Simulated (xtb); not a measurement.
xtb input (GFN-FF):

```bash
xtb mol.xyz --gfnff --opt tight --chrg 0 --uhf 0
```
mol.xyz:
```
6

C      0.01118773     0.75889942    -0.01238914
C      1.30488840     1.02329449     0.00343307
Cl    -0.63700773    -0.85323169     0.00417952
H     -0.75905041     1.51625302    -0.03695357
H      2.05291747     0.24314247     0.02802818
H      1.63880765     2.05237986    -0.00839007
```

Output:

```
-----------------------------------------------------------
     |                   =====================                   |
     |                           x T B                           |
     |                   =====================                   |
     |                         S. Grimme                         |
     |          Mulliken Center for Theoretical Chemistry        |
     |                    University of Bonn                     |
      -----------------------------------------------------------

   xtb is free software: you can redistribute it and/or modify it under
   the terms of the GNU Lesser General Public License as published by
   the Free Software Foundation, either version 3 of the License, or
   (at your option) any later version.

   xtb is distributed in the hope that it will be useful,
   but WITHOUT ANY WARRANTY; without even the implied warranty of
   MERCHANTABILITY or FITNESS FOR A PARTICULAR PURPOSE.  See the
   GNU Lesser General Public License for more details.

   Cite this work as:
   * C. Bannwarth, E. Caldeweyher, S. Ehlert, A. Hansen, P. Pracht,
     J. Seibert, S. Spicher, S. Grimme, WIREs Comput. Mol. Sci., 2020, 11,
     e01493. DOI: 10.1002/wcms.1493

   for GFN2-xTB:
   * C. Bannwarth, S. Ehlert and S. Grimme., J. Chem. Theory Comput., 2019,
     15, 1652-1671. DOI: 10.1021/acs.jctc.8b01176
   for GFN1-xTB:
   * S. Grimme, C. Bannwarth, P. Shushkov, J. Chem. Theory Comput., 2017,
     13, 1989-2009. DOI: 10.1021/acs.jctc.7b00118
   for GFN0-xTB:
   * P. Pracht, E. Caldeweyher, S. Ehlert, S. Grimme, ChemRxiv, 2019, preprint.
     DOI: 10.26434/chemrxiv.8326202.v1
   for GFN-FF:
   * S. Spicher and S. Grimme, Angew. Chem. Int. Ed., 2020, 59, 15665-15673.
     DOI: 10.1002/anie.202004239

   for ALPB and GBSA implicit solvation:
   * S. Ehlert, M. Stahn, S. Spicher, S. Grimme, J. Chem. Theory Comput.,
     2021, 17, 4250-4261. DOI: 10.1021/acs.jctc.1c00471

   for ddCOSMO and CPCM-X implicit solvation:
   * M. Stahn, S. Ehlert, S. Grimme, J. Phys. Chem. A,
     2023, XX, XXXX-XXXX. DOI: 10.1021/acs.jpca.3c04382

   for DFT-D4:
   * E. Caldeweyher, C. Bannwarth and S. Grimme, J. Chem. Phys., 2017,
     147, 034112. DOI: 10.1063/1.4993215
   * E. Caldeweyher, S. Ehlert, A. Hansen, H. Neugebauer, S. Spicher,
     C. Bannwarth and S. Grimme, J. Chem. Phys., 2019, 150, 154122.
     DOI: 10.1063/1.5090222
   * E. Caldeweyher, J.-M. Mewes, S. Ehlert and S. Grimme, Phys. Chem. Chem. Phys.
     2020, 22, 8499-8512. DOI: 10.1039/D0CP00502A

   for sTDA-xTB:
   * S. Grimme and C. Bannwarth, J. Chem. Phys., 2016, 145, 054103.
     DOI: 10.1063/1.4959605

   in the mass-spec context:
   * V. Asgeirsson, C. Bauer and S. Grimme, Chem. Sci., 2017, 8, 4879.
[...]
------------------------------------------------------------------------

 ANCopt (total)                0 d,  0 h,  0 min,  0.002 sec
 optimizer setup                ...        0 min,  0.000 sec (  4.747%)
 model hessian                  ...        0 min,  0.000 sec (  7.351%)
 ANC generation                 ...        0 min,  0.000 sec ( 10.778%)
 coordinate transformation      ...        0 min,  0.000 sec (  1.705%)
 single point calculation       ...        0 min,  0.000 sec ( 27.693%)
 optimization log               ...        0 min,  0.000 sec ( 15.048%)
 hessian update                 ...        0 min,  0.000 sec (  1.183%)
 rational function              ...        0 min,  0.000 sec ( 15.920%)

================
 final structure:
================
6
 xtb: 6.7.1 (edcfbbe)
C           -0.01226839361774        0.76511115189265       -0.01285821023289
C            1.28150581472216        1.02849546221910        0.00298188150300
Cl          -0.56232157920031       -0.86210583627196        0.00549255509216
H           -0.75054090601348        1.54521694408682       -0.03730021404047
H            1.99727505567918        0.23026210730636        0.02737263746477
H            1.65809311843019        2.03375774076703       -0.00778065978657

 Bond Distances (Angstroems)
 ---------------------------
C1-C2=1.3204         C1-Cl3=1.7178        C1-H4=1.0743         C2-C1=1.3204         C2-H5=1.0724         C2-H6=1.0735
Cl3-C1=1.7178        H4-C1=1.0743         H5-C2=1.0724         H6-C2=1.0735
 C  H  Rav=1.0734 sigma=0.0008  Rmin=1.0724  Rmax=1.0743     3
 C  C  Rav=1.3204 sigma=0.0000  Rmin=1.3204  Rmax=1.3204     1
 Cl C  Rav=1.7178 sigma=0.0000  Rmin=1.7178  Rmax=1.7178     1

 selected bond angles (degree)
 --------------------
Cl3-C1-C2=120.17               H4-C1-C2=121.92                H4-C1-Cl3=117.91               H5-C2-C1=120.38
H6-C2-C1=122.03                H6-C2-H5=117.59

 selected dihedral angles (degree)
 ---------------------------------
H5-C2-C1-Cl3=  0.00           H5-C2-C1-H4=180.00            H6-C2-C1-Cl3=180.00           H6-C2-C1-H4=  0.00
           -------------------------------------------------
          |                Final Singlepoint                |
           -------------------------------------------------
         :::::::::::::::::::::::::::::::::::::::::::::::::::::
         ::                     SUMMARY                     ::
         :::::::::::::::::::::::::::::::::::::::::::::::::::::
         :: total energy              -0.884611589690 Eh    ::
         :: gradient norm              0.000079884412 Eh/a0 ::
         ::.................................................::
         :: bond energy               -0.921770261561 Eh    ::
         :: angle energy               0.000267278391 Eh    ::
         :: torsion energy             0.000000000000 Eh    ::
         :: repulsion energy           0.045639932243 Eh    ::
         :: electrostat energy        -0.006804859206 Eh    ::
         :: dispersion energy         -0.001909955624 Eh    ::
         :: HB energy                 -0.000000000116 Eh    ::
         :: XB energy                  0.000000000000 Eh    ::
         :: bonded atm energy         -0.000033723818 Eh    ::
         :: external energy            0.000000000000 Eh    ::
         :: add. restraining           0.000000000000 Eh    ::
         :: total charge               0.000000000000 e     ::
         :::::::::::::::::::::::::::::::::::::::::::::::::::::

           -------------------------------------------------
          |                Property Printout                |
           -------------------------------------------------

molecular dipole:
                 x           y           z       tot (Debye)
 q only:        0.378       0.568      -0.004       1.734
           -------------------------------------------------
          |                Geometry Summary                 |
           -------------------------------------------------

      molecular mass/u    :       62.4982316
   center of mass at/Å    :       -0.0282181      -0.0829170       0.0009321
  moments of inertia/u·Å² :        0.9130525E+01   0.8140667E+02   0.9053719E+02
rotational constants/cm⁻¹ :        0.1846294E+01   0.2070793E+00   0.1861957E+00

 * 5 selected distances

     #   Z          #   Z                                           value/Å
     1   6 C        2   6 C                                       1.3204068
     1   6 C        3  17 Cl                                      1.7177692 (max)
     1   6 C        4   1 H                                       1.0743412
     2   6 C        5   1 H                                       1.0724259 (min)
     2   6 C        6   1 H                                       1.0735391

 * 3 distinct bonds (by element types)

   Z      Z             #   av. dist./Å        max./Å        min./Å
   1 H    6 C           3     1.0734354     1.0743412     1.0724259
   6 C    6 C           1     1.3204068     1.3204068     1.3204068
   6 C   17 Cl          1     1.7177692     1.7177692     1.7177692

optimized geometry written to: xtbopt.xyz

           -------------------------------------------------
          | TOTAL ENERGY               -0.884611589690 Eh   |
          | GRADIENT NORM               0.000079884412 Eh/α |
Note: The following floating-point exceptions are signalling: IEEE_UNDERFLOW_FLAG IEEE_DENORMAL
normal termination of xtb
           -------------------------------------------------
########################################################################
[WARNING] Runtime exception occurred
-1- gfnff_setup: Could not read topology file.
########################################################################

------------------------------------------------------------------------
------------------------------------------------------------------------
 total:
 SCF:
 ANC optimizer:
```
